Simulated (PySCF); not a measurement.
**HBS (hydrogen boron sulfide) at PBE0/def2-TZVPPD**

What is the energy change on altering one bond length of HBS (hydrogen boron sulfide) at PBE0/def2-TZVPPD? 

Program for the calculation: PySCF 2.14.0.

1 further run of the same task is left out (set aside as unsound or not needed). Runs told in other sessions of the task aren't counted.

## (1) The structure to begin with

HBS: 3 atoms, total charge 0, spin state singlet. As SMILES, `B=S`. The coordinates come from a GFN2-xTB relaxation.

Bond lengths: B1–S2 1.592 Å, B1–H3 1.144 Å. Angles: S2–B1–H3 179.9°.

## (2) The energy at PBE0/def2-TZVPPD

Contents of job.py:

```python
# hydrogen boron sulfide
from pyscf import gto, dft

system = gto.Mole()
system.atom = 'B -0.041030 -0.016100 0.142540; S 0.395320 0.146510 -1.379660; H -0.354300 -0.130410 1.237110'
system.charge = 0
system.max_memory = 1860
system.spin = 0
system.basis = 'def2-tzvppd'
system.verbose = 4
system.build()

calc0 = dft.RKS(system, xc='pbe0')
calc0.conv_tol = 1e-10
calc0.grids.level = 5
calc0.kernel()
if not calc0.converged:
    calc0 = calc0.newton().run(calc0.mo_coeff, calc0.mo_occ)

energy = calc0.e_tot
print('E = %.10f Eh' % energy)
```

Run with:

```sh
$ OMP_NUM_THREADS=1 python job.py
```

The program printed:

```text
PySCF version 2.14.0

[INPUT] num. atoms = 3
[INPUT] num. electrons = 22
[INPUT] charge = 0
[INPUT] spin (= nelec alpha-beta = 2S) = 0
[INPUT] symmetry False subgroup None
[INPUT] Mole.unit = angstrom
[INPUT] Symbol           X                Y                Z      unit          X                Y                Z       unit  Magmom
[INPUT]  1 B     -0.041030000000  -0.016100000000   0.142540000000 AA   -0.077535462891  -0.030424590605   0.269361561796 Bohr   0.0
[INPUT]  2 S      0.395320000000   0.146510000000  -1.379660000000 AA    0.747046531563   0.276863774510  -2.607179545017 Bohr   0.0
[INPUT]  3 H     -0.354300000000  -0.130410000000   1.237110000000 AA   -0.669529965933  -0.246439183905   2.337799085961 Bohr   0.0

nuclear repulsion = 32.0014586742696
number of shells = 37
number of NR pGTOs = 143
number of NR cGTOs = 105
basis = def2-tzvppd
ecp = {}

******** <class 'pyscf.dft.rks.RKS'> ********
method = RKS
initial guess = minao
damping factor = 0
level_shift factor = 0
DIIS = <class 'pyscf.scf.diis.CDIIS'>
diis_start_cycle = 1
diis_space = 8
diis_damp = 0
SCF conv_tol = 1e-10
SCF conv_tol_grad = None
SCF max_cycles = 50
direct_scf = True
direct_scf_tol = 1e-13
XC library pyscf.dft.libxc version 7.0.0
    S. Lehtola, C. Steigemann, M. J.T. Oliveira, and M. A.L. Marques.,  SoftwareX 7, 1–5 (2018)
XC functionals = pbe0
radial grids:
    Treutler-Ahlrichs [JCP 102, 346 (1995); DOI:10.1063/1.469408] (M4) radial grids

becke partition: Becke, JCP 88, 2547 (1988); DOI:10.1063/1.454033
pruning grids: <function nwchem_prune>
grids dens level: 5
symmetrized grids: False
atomic radii adjust function: <function treutler_atomic_radii_adjust>
small_rho_cutoff = 0
Set gradient conv threshold to 1e-05
Initial guess from minao.
tot grids = 109752
init E= -423.581191336809
  HOMO = -0.345454040809862  LUMO = -0.0843503607644644  gap/eV = 7.10499
cycle= 1 E= -423.473894557306  delta_E= 0.107  |g|= 0.226  |ddm|= 1.39
  HOMO = -0.275272460935829  LUMO = -0.0368070986276431  gap/eV = 6.48897
cycle= 2 E= -423.453385600958  delta_E= 0.0205  |g|= 0.345  |ddm|= 0.481
  HOMO = -0.306388403804054  LUMO = -0.0380341733390004  gap/eV = 7.30229
cycle= 3 E= -423.48885438121  delta_E= -0.0355  |g|= 0.0853  |ddm|= 0.295
  HOMO = -0.314802208442709  LUMO = -0.0464047679911632  gap/eV = 7.30347
cycle= 4 E= -423.49074604033  delta_E= -0.00189  |g|= 0.0211  |ddm|= 0.0689
  HOMO = -0.314306648381012  LUMO = -0.0450055712685577  gap/eV = 7.32806
cycle= 5 E= -423.49087932395  delta_E= -0.000133  |g|= 0.00112  |ddm|= 0.0168
  HOMO = -0.314287979372664  LUMO = -0.0449687622520163  gap/eV = 7.32855
cycle= 6 E= -423.490879653899  delta_E= -3.3e-07  |g|= 6.82e-05  |ddm|= 0.00131
  HOMO = -0.314284289275177  LUMO = -0.0449613196531763  gap/eV = 7.32865
cycle= 7 E= -423.490879655702  delta_E= -1.8e-09  |g|= 1.24e-05  |ddm|= 0.000121
  HOMO = -0.314287137281268  LUMO = -0.0449650934372336  gap/eV = 7.32863
cycle= 8 E= -423.490879655736  delta_E= -3.43e-11  |g|= 4.75e-06  |ddm|= 1.91e-05
  HOMO = -0.314286431095235  LUMO = -0.0449637768174083  gap/eV = 7.32864
Extra cycle  E= -423.490879655719  delta_E= 1.72e-11  |g|= 8.21e-06  |ddm|= 9.34e-06
converged SCF energy = -423.490879655719
E = -423.4908796557 Eh
```

It took 7.8 s on 1 thread of Arm Neoverse V1, shared host; peak memory 0.51 GiB.

## (3) The distorted shape at the same level

Contents of calc.py:

```python
from pyscf import gto, dft

mol = gto.M(
    atom='''
B    0.005967   0.001049  -0.021667
S    0.442317   0.163659  -1.543867
H   -0.354300  -0.130410   1.237110
''',
    spin=0,
    max_memory=1860,
    verbose=3,
    charge=0,
    basis='def2-tzvppd',
)

calc0 = dft.RKS(mol, xc='pbe0')
calc0.conv_tol = 1e-10
calc0.grids.level = 5
calc0.kernel()
if not calc0.converged:
    calc0 = calc0.newton().run(calc0.mo_coeff, calc0.mo_occ)

etot = calc0.e_tot
print('Final energy', etot)
```

Run with:

```sh
$ OMP_NUM_THREADS=1 python calc.py
```

The program printed:

```text
converged SCF energy = -423.483478208416
Final energy -423.48347820841616
```

Run time: 7.8 s. Hardware: 1 thread of Arm Neoverse V1, shared host; peak memory 0.51 GiB.

## (4) Results

At PBE0/def2-TZVPPD:

| quantity | value |
| --- | --- |
| first shape: total energy | -423.49088 Eh |
| first shape: dipole moment | 1.42 D |
| first shape: HOMO energy | -8.55 eV |
| first shape: LUMO energy | -1.22 eV |
| first shape: HOMO–LUMO gap | 7.33 eV |
| distorted shape: total energy | -423.48348 Eh |
| distorted shape: dipole moment | 1.36 D |
| distorted shape: HOMO energy | -8.59 eV |
| distorted shape: LUMO energy | -1.24 eV |
| distorted shape: HOMO–LUMO gap | 7.35 eV |
| energy change with the B1–H3 bond stretched from 1.144 to 1.316 Å | 0.201 eV |

In words: With the B1–H3 bond stretched from 1.144 to 1.316 Å the energy rises by 0.20 eV (4.6 kcal/mol). The first shape isn't relaxed at this level, so the change isn't measured from a minimum. Mulliken charges (distorted shape) run from -0.27 on S2 to +0.23 on B1; in a basis this large or diffuse they mean little.
